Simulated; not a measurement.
Task: RbBr (rock salt, Fm-3m) is relaxed with LDA in a plane-wave PAW code. What lattice parameters of the conventional cell result?

Result: a = 6.668 Å.

Task: Is it a metal or does it have a gap at this level?

Result: A gap of 4.16 eV, direct.

Measured, for comparison: gap (eV) 7.20 [temperature not stated; as given in arXiv:cond-mat/9809176] against 4.16 (no spin–orbit coupling); a (Å) 6.822 [0 K or low temperature; as given in Klaus Doll, Hermann Stoll, Physical review. B, Condensed matter (1998), arXiv:cond-mat/9801031] against 6.668. The calculation is for a static lattice.

The cell was relaxed with LDA under the symmetry of its start; phonons on a q-mesh show no instability. Scalar-relativistic: spin–orbit coupling is off unless named, which matters more the heavier the elements.

Potentials: the later of the program's two PAW sets.
